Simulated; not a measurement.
**CH₆Si (singlet): inputs that go wrong at distance C1–H5 along a hydrogen transfer = 1.473 Å**

2 inputs are run for CH₆Si (singlet) as typed; the log has to tell whether the result can be used and what must change.

Computed with an electronic-structure code, Gaussian basis. Level: the settings change from run to run.

## 1. What is computed

The geometry derives from fragments relaxed apart (PBE0/def2-TZVP) and kept rigid, so it is no stationary point. A hydrogen atom is moved between rigid fragments.

8 atoms, charge 0, spin multiplicity 1.

Atoms are counted from 1 here; the program's logs count them from 0.

Bond lengths: C1–H2 1.090 Å, C1–H3 1.090 Å, C1–H4 1.090 Å, Si6–H7 1.526 Å, Si6–H8 1.526 Å. Angles: H2–C1–H3 109.5°, H2–C1–H4 109.5°, H3–C1–H4 109.5°, H7–Si6–H8 91.2°.

## 2. Attempt 1

in.yaml

```yaml
crystal:
  periodic: [false, false, false]
  atoms:
    - {symbol: C, position_ang: [-2.123253, 0.038195, -0.000001]}
    - {symbol: H, position_ang: [-2.486458, 1.065495, -0.000001]}
    - {symbol: H, position_ang: [-2.486459, -0.475456, 0.889668]}
    - {symbol: H, position_ang: [-2.486458, -0.475456, -0.889669]}
    - {symbol: H, position_ang: [-0.650253, 0.038195, 0.000000]}
    - {symbol: Si, position_ang: [1.077747, 0.038195, 0.000000]}
    - {symbol: H, position_ang: [1.689927, -0.836090, 1.090013]}
    - {symbol: H, position_ang: [1.689928, -0.836089, -1.090012]}
basis:
  gaussian: {orbitals: 6-31G}
magnetization: {spin_polarized: false}
correlation: {method: fic_mrcisd_q, electrons: all}
```

Launch:

```bash
$ dft run in.yaml --threads 1 --pin off --events-out ev --progress --plain --max-ram 2393MiB
```

Standard output:

```text
Error: this correlation method needs an active space: name one as the reference
```

It took 0.03 s on 1 thread of Arm Neoverse V2, shared host.

Diagnosis: The run was refused. This method needs an active space and has none. To mend it, add an active_space block.

## 3. Attempt 2

in.yaml

```yaml
crystal:
  periodic: [false, false, false]
  atoms:
    - {symbol: C, position_ang: [-2.186458, 1.115495, 0.299999]}
    - {symbol: H, position_ang: [-2.486458, 1.065495, -0.000001]}
    - {symbol: H, position_ang: [-2.486459, -0.475456, 0.889668]}
    - {symbol: H, position_ang: [-2.486458, -0.475456, -0.889669]}
    - {symbol: H, position_ang: [-0.650253, 0.038195, 0.000000]}
    - {symbol: Si, position_ang: [1.077747, 0.038195, 0.000000]}
    - {symbol: H, position_ang: [1.689927, -0.836090, 1.090013]}
    - {symbol: H, position_ang: [1.689928, -0.836089, -1.090012]}
basis:
  gaussian: {orbitals: STO-3G}
magnetization: {spin_polarized: false}
hamiltonian: {xc: {name: r2SCAN}}
correlation: {method: ccsdtq, electrons: valence}
output: {forces: true}
```

The command is unchanged.

Standard output, shortened:

```text
Functional definition: r2SCAN
  name "r2SCAN"
  cite "Furness, Kaplan, Ning, Perdew & Sun, J. Phys. Chem. Lett. 11, 8208 (2020) doi:10.1021/acs.jpclett.0c02405"
  cite "Furness, Kaplan, Ning, Perdew & Sun, J. Phys. Chem. Lett. 11, 9248 (2020) doi:10.1021/acs.jpclett.0c03077"
  parent r2scan
[...]
325 factors; integrals over basis functions are off by at most 2.8e-8 eV
[...]
mean field -8846.41407418 eV, -325.0997209112 hartree, gradient 2.9e-6 eV, S^2 0.000000; 1 other end points of the search recorded, 0 dependent functions left out; unrestricted orbitals would lower it
unrestricted determinant -8825.79003883 eV, -324.3418015917 hartree, S^2 2.5503
6 core orbitals not correlated: weight in the atoms' cores, before any rotation towards them, 0.999 or more for the frozen orbitals, at most 0.000 for the correlated occupied ones
reference -8819.05103224 eV, -324.0941476673 hartree; 7, 7 occupied and 7, 7 virtual orbitals, 325 factors
[...]
cycle  43  -9.90921018 eV  change   -5.2e-7 eV  update   1.0e-7
WARN: these amplitudes may be one of several solutions (largest doubles amplitude 0.46, level shift 3.07 eV)
[...]
Total energy: -8828.96024242 eV, -324.4583044248 hartree
Atom 0 at    -2.186458     1.115495     0.299999 Å, force   189.037048    23.327330   192.334621 eV/Å
Atom 1 at    -2.486458     1.065495    -0.000001 Å, force  -190.647868   -28.261355  -191.661554 eV/Å
Atom 2 at    -2.486459    -0.475456     0.889668 Å, force     0.779163     4.286424    -0.317670 eV/Å
Atom 3 at    -2.486458    -0.475456    -0.889669 Å, force     0.025802     0.268679    -0.226129 eV/Å
Atom 4 at    -0.650253     0.038195     0.000000 Å, force     3.767634     0.348651    -0.075634 eV/Å
Atom 5 at     1.077747     0.038195     0.000000 Å, force    -1.022588    -2.146721    -0.061123 eV/Å
Atom 6 at     1.689927    -0.836090     1.090013 Å, force    -0.972543     1.092296    -0.365062 eV/Å
Atom 7 at     1.689928    -0.836089    -1.090012 Å, force    -0.966648     1.084695     0.372551 eV/Å
Dipole moment:     0.114097     0.058797     0.046611 e Å
```

It took 41 s on 1 thread of Arm Neoverse V2, shared host.

What is wrong: The run converged, which proves nothing about the input. One atom lies on top of another. The shortest distance is 0.43 Å, against 1.09 Å in the geometry of step 1. Its energy belongs to another geometry. To mend it, restore its position.

## 4. How the runs ended

| attempt | level | ended | cause | time |
| --- | --- | --- | --- | --- |
| 1 | 'fic_mrcisd_q'/6-31G | refused | this method needs an active space and has none | 0.03 s |
| 2 | CCSDTQ/STO-3G | converged | one atom lies on top of another | 41 s |

1 refused, 1 converged. The input that converges on a wrong geometry or spin is the dangerous one: no error points at it, so geometry and ⟨S²⟩ have to be checked.
